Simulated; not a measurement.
# BeNaH (singlet): B3LYP, r2SCAN0, CAM-B3LYP over a scan of the distance Be1–H3, cc-pVTZ

How well do these functionals follow the top wave-function level for BeNaH (singlet) over a scan of the distance Be1–H3?

Method: cc-pVTZ, all electrons in the functionals; program: unnamed code, Gaussian basis.

Plan: B3LYP, r2SCAN0, CAM-B3LYP, at 1.084 Å; 1.216 Å; 1.369 Å; 1.475 Å; 1.680 Å; 1.862 Å; 2.159 Å; 2.572 Å; 2.997 Å; 3.628 Å; 4.566 Å.

34 further runs of the same task are left out: 22 for a known fault of the program, 10 that didn't finish, 2 set aside as unsound or not needed. Runs told in other sessions of the task aren't counted.

### Step 1. The system

The geometry derives from a PBE0/def2-TZVP stationary point (not a proven minimum). One bond is set to the value named and the two fragments are kept rigid.

3 atoms, charge 0, spin multiplicity 1.

Atoms are counted from 1 here; the program's logs count them from 0.

Bond lengths: Be1–H3 1.369 Å.

No dispersion term is added. B3LYP takes the VWN-RPA correlation.

The geometry shown and the zero of energy belong to the point 1.369 Å. The yardstick, FCI, and other wave-function levels (R restricted, U unrestricted, valence and pair active spaces) come from earlier runs.

### Step 2. B3LYP, 1.084 Å

The input, in.yaml:

```yaml
crystal:
  periodic: [false, false, false]
  atoms:
    - {symbol: Be, position_ang: [0.000000, 0.000000, 0.531133]}
    - {symbol: Na, position_ang: [0.000000, 0.000000, -2.146267]}
    - {symbol: H, position_ang: [0.000000, 0.000000, 1.615133]}
basis:
  gaussian: {orbitals: cc-pVTZ}
magnetization: {spin_polarized: true, initial_magnetization: 0}
hamiltonian: {xc: {name: B3LYP}}
```

Run with:

```
$ dft run in.yaml --threads 1 --pin off --events-out ev --progress --plain --max-ram 2393MiB
```

What it wrote, shortened:

```text
Functional definition: B3LYP
  name "B3LYP"
  cite "Stephens, Devlin, Chabalowski & Frisch, J. Phys. Chem. 98, 11623 (1994) doi:10.1021/j100096a001"
  cite "Becke, Phys. Rev. A 38, 3098 (1988) doi:10.1103/PhysRevA.38.3098"
  cite "Lee, Yang & Parr, Phys. Rev. B 37, 785 (1988) doi:10.1103/PhysRevB.37.785"
  cite "Vosko, Wilk & Nusair, Can. J. Phys. 58, 1200 (1980) doi:10.1139/p80-159"
[...]
486 factors; their error is unknown
[...]
mean field -4832.42214166 eV, -177.5882381724 hartree, gradient 1.2e-5 eV, S^2 0.000000; 2 other end points of the search recorded, 0 dependent functions left out
reference -4832.42236489 eV, -177.5882463762 hartree; 8, 8 occupied and 70, 70 virtual orbitals, 486 factors
Total energy: -4832.42236489 eV, -177.5882463762 hartree
```

Run time: 3 s. Hardware: 1 thread of Intel Xeon at 2.60GHz, shared host.

From the report: ⟨S²⟩ of the determinant 0.000 (pure singlet: 0.00).

### Step 3. B3LYP, 1.216 Å

The input, in.yaml:

```yaml
crystal:
  periodic: [false, false, false]
  atoms:
    - {symbol: Be, position_ang: [0.000000, 0.000000, 0.487133]}
    - {symbol: Na, position_ang: [0.000000, 0.000000, -2.190267]}
    - {symbol: H, position_ang: [0.000000, 0.000000, 1.703133]}
basis:
  gaussian: {orbitals: cc-pVTZ}
hamiltonian: {xc: {name: B3LYP}}
```

The command is unchanged.

What it wrote, shortened:

```text
Functional definition: B3LYP
  name "B3LYP"
  cite "Stephens, Devlin, Chabalowski & Frisch, J. Phys. Chem. 98, 11623 (1994) doi:10.1021/j100096a001"
  cite "Becke, Phys. Rev. A 38, 3098 (1988) doi:10.1103/PhysRevA.38.3098"
  cite "Lee, Yang & Parr, Phys. Rev. B 37, 785 (1988) doi:10.1103/PhysRevB.37.785"
  cite "Vosko, Wilk & Nusair, Can. J. Phys. 58, 1200 (1980) doi:10.1139/p80-159"
[...]
486 factors; their error is unknown
[...]
mean field -4833.00150181 eV, -177.6095292653 hartree, gradient 1.5e-5 eV, S^2 0.000000; 0 other end points of the search recorded, 0 dependent functions left out
reference -4833.00172795 eV, -177.6095375759 hartree; 8, 8 occupied and 70, 70 virtual orbitals, 486 factors
Total energy: -4833.00172795 eV, -177.6095375759 hartree
```

It took 1.1 s on 1 thread of Intel Xeon at 2.60GHz, shared host.

### Step 4. B3LYP, 1.369 Å

The input, in.yaml:

```yaml
crystal:
  periodic: [false, false, false]
  atoms:
    - {symbol: Be, position_ang: [0.000000, 0.000000, 0.436100]}
    - {symbol: Na, position_ang: [0.000000, 0.000000, -2.241300]}
    - {symbol: H, position_ang: [0.000000, 0.000000, 1.805200]}
basis:
  gaussian: {orbitals: cc-pVTZ}
hamiltonian: {xc: {name: B3LYP}}
```

Same command.

What it wrote, shortened:

```text
Functional definition: B3LYP
  name "B3LYP"
  cite "Stephens, Devlin, Chabalowski & Frisch, J. Phys. Chem. 98, 11623 (1994) doi:10.1021/j100096a001"
  cite "Becke, Phys. Rev. A 38, 3098 (1988) doi:10.1103/PhysRevA.38.3098"
  cite "Lee, Yang & Parr, Phys. Rev. B 37, 785 (1988) doi:10.1103/PhysRevB.37.785"
  cite "Vosko, Wilk & Nusair, Can. J. Phys. 58, 1200 (1980) doi:10.1139/p80-159"
[...]
486 factors; their error is unknown
[...]
mean field -4833.15298733 eV, -177.6150962556 hartree, gradient 2.0e-5 eV, S^2 0.000000; 0 other end points of the search recorded, 0 dependent functions left out
reference -4833.15321626 eV, -177.6151046688 hartree; 8, 8 occupied and 70, 70 virtual orbitals, 486 factors
Total energy: -4833.15321626 eV, -177.6151046688 hartree
```

It took 1.1 s on 1 thread of Intel Xeon at 2.60GHz, shared host.

### Step 5. B3LYP, 1.475 Å

The input, in.yaml:

```yaml
crystal:
  periodic: [false, false, false]
  atoms:
    - {symbol: Be, position_ang: [0.000000, 0.000000, -0.400800]}
    - {symbol: Na, position_ang: [0.000000, 0.000000, 2.276600]}
    - {symbol: H, position_ang: [0.000000, 0.000000, -1.875800]}
basis:
  gaussian: {orbitals: cc-pVTZ}
hamiltonian: {xc: {name: B3LYP}}
```

Same command.

What it wrote, shortened:

```text
Functional definition: B3LYP
  name "B3LYP"
  cite "Stephens, Devlin, Chabalowski & Frisch, J. Phys. Chem. 98, 11623 (1994) doi:10.1021/j100096a001"
  cite "Becke, Phys. Rev. A 38, 3098 (1988) doi:10.1103/PhysRevA.38.3098"
  cite "Lee, Yang & Parr, Phys. Rev. B 37, 785 (1988) doi:10.1103/PhysRevB.37.785"
  cite "Vosko, Wilk & Nusair, Can. J. Phys. 58, 1200 (1980) doi:10.1139/p80-159"
[...]
486 factors; their error is unknown
[...]
mean field -4833.07123898 eV, -177.6120920592 hartree, gradient 2.2e-5 eV, S^2 0.000000; 0 other end points of the search recorded, 0 dependent functions left out
reference -4833.07147051 eV, -177.6121005678 hartree; 8, 8 occupied and 70, 70 virtual orbitals, 486 factors
Total energy: -4833.07147051 eV, -177.6121005678 hartree
```

It took 1.1 s on 1 thread of Intel Xeon at 2.60GHz, shared host.

From 1.369 Å: +1.9 kcal/mol.

### Step 6. B3LYP, 1.680 Å

The input, in.yaml:

```yaml
crystal:
  periodic: [false, false, false]
  atoms:
    - {symbol: Be, position_ang: [0.000000, 0.000000, 0.332467]}
    - {symbol: Na, position_ang: [0.000000, 0.000000, -2.344933]}
    - {symbol: H, position_ang: [0.000000, 0.000000, 2.012467]}
basis:
  gaussian: {orbitals: cc-pVTZ}
hamiltonian: {xc: {name: B3LYP}}
```

Launched as before.

What it wrote, shortened:

```text
Functional definition: B3LYP
  name "B3LYP"
  cite "Stephens, Devlin, Chabalowski & Frisch, J. Phys. Chem. 98, 11623 (1994) doi:10.1021/j100096a001"
  cite "Becke, Phys. Rev. A 38, 3098 (1988) doi:10.1103/PhysRevA.38.3098"
  cite "Lee, Yang & Parr, Phys. Rev. B 37, 785 (1988) doi:10.1103/PhysRevB.37.785"
  cite "Vosko, Wilk & Nusair, Can. J. Phys. 58, 1200 (1980) doi:10.1139/p80-159"
[...]
486 factors; their error is unknown
[...]
mean field -4832.69671698 eV, -177.5983286294 hartree, gradient 1.5e-5 eV, S^2 0.000000; 0 other end points of the search recorded, 0 dependent functions left out
reference -4832.69695353 eV, -177.5983373226 hartree; 8, 8 occupied and 70, 70 virtual orbitals, 486 factors
Total energy: -4832.69695353 eV, -177.5983373226 hartree
```

Wall time 1.1 s (1 thread of Intel Xeon at 2.60GHz, shared host).

From 1.369 Å: +10.5 kcal/mol.

### Step 7. B3LYP, 1.862 Å

The input, in.yaml:

```yaml
crystal:
  periodic: [false, false, false]
  atoms:
    - {symbol: Be, position_ang: [0.000000, 0.000000, 0.271800]}
    - {symbol: Na, position_ang: [0.000000, 0.000000, -2.405600]}
    - {symbol: H, position_ang: [0.000000, 0.000000, 2.133800]}
basis:
  gaussian: {orbitals: cc-pVTZ}
hamiltonian: {xc: {name: B3LYP}}
```

Same command.

What it wrote, shortened:

```text
Functional definition: B3LYP
  name "B3LYP"
  cite "Stephens, Devlin, Chabalowski & Frisch, J. Phys. Chem. 98, 11623 (1994) doi:10.1021/j100096a001"
  cite "Becke, Phys. Rev. A 38, 3098 (1988) doi:10.1103/PhysRevA.38.3098"
  cite "Lee, Yang & Parr, Phys. Rev. B 37, 785 (1988) doi:10.1103/PhysRevB.37.785"
  cite "Vosko, Wilk & Nusair, Can. J. Phys. 58, 1200 (1980) doi:10.1139/p80-159"
[...]
486 factors; their error is unknown
[...]
mean field -4832.26419120 eV, -177.5824336005 hartree, gradient 3.4e-5 eV, S^2 0.000000; 0 other end points of the search recorded, 0 dependent functions left out
reference -4832.26443133 eV, -177.5824424248 hartree; 8, 8 occupied and 70, 70 virtual orbitals, 486 factors
Total energy: -4832.26443133 eV, -177.5824424248 hartree
```

It took 1.1 s on 1 thread of Intel Xeon at 2.60GHz, shared host.

From 1.369 Å: +20.5 kcal/mol.

### Step 8. B3LYP, 2.159 Å

The input, in.yaml:

```yaml
crystal:
  periodic: [false, false, false]
  atoms:
    - {symbol: Be, position_ang: [0.000000, 0.000000, 0.172800]}
    - {symbol: Na, position_ang: [0.000000, 0.000000, -2.504600]}
    - {symbol: H, position_ang: [0.000000, 0.000000, 2.331800]}
basis:
  gaussian: {orbitals: cc-pVTZ}
hamiltonian: {xc: {name: B3LYP}}
```

Launched as before.

What it wrote, shortened:

```text
Functional definition: B3LYP
  name "B3LYP"
  cite "Stephens, Devlin, Chabalowski & Frisch, J. Phys. Chem. 98, 11623 (1994) doi:10.1021/j100096a001"
  cite "Becke, Phys. Rev. A 38, 3098 (1988) doi:10.1103/PhysRevA.38.3098"
  cite "Lee, Yang & Parr, Phys. Rev. B 37, 785 (1988) doi:10.1103/PhysRevB.37.785"
  cite "Vosko, Wilk & Nusair, Can. J. Phys. 58, 1200 (1980) doi:10.1139/p80-159"
[...]
486 factors; their error is unknown
[...]
mean field -4831.54517673 eV, -177.5560103059 hartree, gradient 5.5e-5 eV, S^2 0.000000; 0 other end points of the search recorded, 0 dependent functions left out
reference -4831.54542232 eV, -177.5560193310 hartree; 8, 8 occupied and 70, 70 virtual orbitals, 486 factors
Total energy: -4831.54542232 eV, -177.5560193310 hartree
```

Run time: 1.1 s. Hardware: 1 thread of Intel Xeon at 2.60GHz, shared host.

From 1.369 Å: +37.1 kcal/mol.

### Step 9. B3LYP, 2.572 Å

The input, in.yaml:

```yaml
crystal:
  periodic: [false, false, false]
  atoms:
    - {symbol: Be, position_ang: [0.000000, 0.000000, 0.035133]}
    - {symbol: Na, position_ang: [0.000000, 0.000000, -2.642267]}
    - {symbol: H, position_ang: [0.000000, 0.000000, 2.607133]}
basis:
  gaussian: {orbitals: cc-pVTZ}
magnetization: {spin_polarized: true, initial_magnetization: 0}
hamiltonian: {xc: {name: B3LYP}}
```

The command is unchanged.

What it wrote, shortened:

```text
Functional definition: B3LYP
  name "B3LYP"
  cite "Stephens, Devlin, Chabalowski & Frisch, J. Phys. Chem. 98, 11623 (1994) doi:10.1021/j100096a001"
  cite "Becke, Phys. Rev. A 38, 3098 (1988) doi:10.1103/PhysRevA.38.3098"
  cite "Lee, Yang & Parr, Phys. Rev. B 37, 785 (1988) doi:10.1103/PhysRevB.37.785"
  cite "Vosko, Wilk & Nusair, Can. J. Phys. 58, 1200 (1980) doi:10.1139/p80-159"
[...]
486 factors; their error is unknown
[...]
mean field -4830.68989013 eV, -177.5245791032 hartree, gradient 7.0e-7 eV, S^2 0.000000; 3 other end points of the search recorded, 0 dependent functions left out
reference -4830.69014288 eV, -177.5245883914 hartree; 8, 8 occupied and 70, 70 virtual orbitals, 486 factors
Total energy: -4830.69014288 eV, -177.5245883914 hartree
```

Wall time 4 s (1 thread of Intel Xeon at 2.60GHz, shared host).

From the report: ⟨S²⟩ of the determinant 0.000 (pure singlet: 0.00).

From 1.369 Å: +56.8 kcal/mol.

### Step 10. B3LYP, 2.997 Å

The input, in.yaml:

```yaml
crystal:
  periodic: [false, false, false]
  atoms:
    - {symbol: Be, position_ang: [0.000000, 0.000000, 0.106533]}
    - {symbol: Na, position_ang: [0.000000, 0.000000, 2.783933]}
    - {symbol: H, position_ang: [0.000000, 0.000000, -2.890467]}
basis:
  gaussian: {orbitals: cc-pVTZ}
magnetization: {spin_polarized: true, initial_magnetization: 0}
hamiltonian: {xc: {name: B3LYP}}
```

The command is unchanged.

What it wrote, shortened:

```text
Functional definition: B3LYP
  name "B3LYP"
  cite "Stephens, Devlin, Chabalowski & Frisch, J. Phys. Chem. 98, 11623 (1994) doi:10.1021/j100096a001"
  cite "Becke, Phys. Rev. A 38, 3098 (1988) doi:10.1103/PhysRevA.38.3098"
  cite "Lee, Yang & Parr, Phys. Rev. B 37, 785 (1988) doi:10.1103/PhysRevB.37.785"
  cite "Vosko, Wilk & Nusair, Can. J. Phys. 58, 1200 (1980) doi:10.1139/p80-159"
[...]
486 factors; their error is unknown
[...]
mean field -4830.12059342 eV, -177.5036578349 hartree, gradient 1.5e-5 eV, S^2 0.427627; 6 other end points of the search recorded, 0 dependent functions left out
reference -4830.12084881 eV, -177.5036672204 hartree; 8, 8 occupied and 70, 70 virtual orbitals, 486 factors
Total energy: -4830.12084881 eV, -177.5036672204 hartree
```

Run time: 5.5 s. Hardware: 1 thread of Intel Xeon at 2.60GHz, shared host.

From the report: ⟨S²⟩ of the determinant 0.428 (pure singlet: 0.00).

From 1.369 Å: +69.9 kcal/mol.

### Step 11. B3LYP, 3.628 Å

The input, in.yaml:

```yaml
crystal:
  periodic: [false, false, false]
  atoms:
    - {symbol: Be, position_ang: [0.000000, 0.000000, -0.316867]}
    - {symbol: Na, position_ang: [0.000000, 0.000000, -2.994267]}
    - {symbol: H, position_ang: [0.000000, 0.000000, 3.311133]}
basis:
  gaussian: {orbitals: cc-pVTZ}
magnetization: {spin_polarized: true, initial_magnetization: 0}
hamiltonian: {xc: {name: B3LYP}}
```

Launched as before.

What it wrote, shortened:

```text
Functional definition: B3LYP
  name "B3LYP"
  cite "Stephens, Devlin, Chabalowski & Frisch, J. Phys. Chem. 98, 11623 (1994) doi:10.1021/j100096a001"
  cite "Becke, Phys. Rev. A 38, 3098 (1988) doi:10.1103/PhysRevA.38.3098"
  cite "Lee, Yang & Parr, Phys. Rev. B 37, 785 (1988) doi:10.1103/PhysRevB.37.785"
  cite "Vosko, Wilk & Nusair, Can. J. Phys. 58, 1200 (1980) doi:10.1139/p80-159"
[...]
486 factors; their error is unknown
[...]
mean field -4829.75345248 eV, -177.4901656541 hartree, gradient 4.1e-5 eV, S^2 0.737343; 5 other end points of the search recorded, 0 dependent functions left out
reference -4829.75371016 eV, -177.4901751236 hartree; 8, 8 occupied and 70, 70 virtual orbitals, 486 factors
Total energy: -4829.75371016 eV, -177.4901751236 hartree
```

Wall time 6.5 s (1 thread of Intel Xeon at 2.60GHz, shared host).

From the report: ⟨S²⟩ of the determinant 0.737 (pure singlet: 0.00). The determinant of B3LYP (⟨S²⟩ 0.74) is far from a pure spin state, so its energy mixes those of several spin states; that is harmless only where they are near-degenerate.

From 1.369 Å: +78.4 kcal/mol.

### Step 12. B3LYP, 4.566 Å

The input, in.yaml:

```yaml
crystal:
  periodic: [false, false, false]
  atoms:
    - {symbol: Be, position_ang: [0.000000, 0.000000, -0.629533]}
    - {symbol: Na, position_ang: [0.000000, 0.000000, -3.306933]}
    - {symbol: H, position_ang: [0.000000, 0.000000, 3.936467]}
basis:
  gaussian: {orbitals: cc-pVTZ}
magnetization: {spin_polarized: true, initial_magnetization: 0}
hamiltonian: {xc: {name: B3LYP}}
```

Same command.

What it wrote, shortened:

```text
Functional definition: B3LYP
  name "B3LYP"
  cite "Stephens, Devlin, Chabalowski & Frisch, J. Phys. Chem. 98, 11623 (1994) doi:10.1021/j100096a001"
  cite "Becke, Phys. Rev. A 38, 3098 (1988) doi:10.1103/PhysRevA.38.3098"
  cite "Lee, Yang & Parr, Phys. Rev. B 37, 785 (1988) doi:10.1103/PhysRevB.37.785"
  cite "Vosko, Wilk & Nusair, Can. J. Phys. 58, 1200 (1980) doi:10.1139/p80-159"
[...]
486 factors; their error is unknown
[...]
mean field -4829.56653742 eV, -177.4832966523 hartree, gradient 1.1e-5 eV, S^2 0.905207; 5 other end points of the search recorded, 0 dependent functions left out
reference -4829.56679476 eV, -177.4833061096 hartree; 8, 8 occupied and 70, 70 virtual orbitals, 486 factors
Total energy: -4829.56679476 eV, -177.4833061096 hartree
```

Run time: 5.5 s. Hardware: 1 thread of Intel Xeon at 2.60GHz, shared host.

From the report: ⟨S²⟩ of the determinant 0.905 (pure singlet: 0.00). The determinant of B3LYP (⟨S²⟩ 0.91) is far from a pure spin state, so its energy mixes those of several spin states; that is harmless only where they are near-degenerate.

From 1.369 Å: +82.7 kcal/mol.

(Part 1 of 3 ends here.)
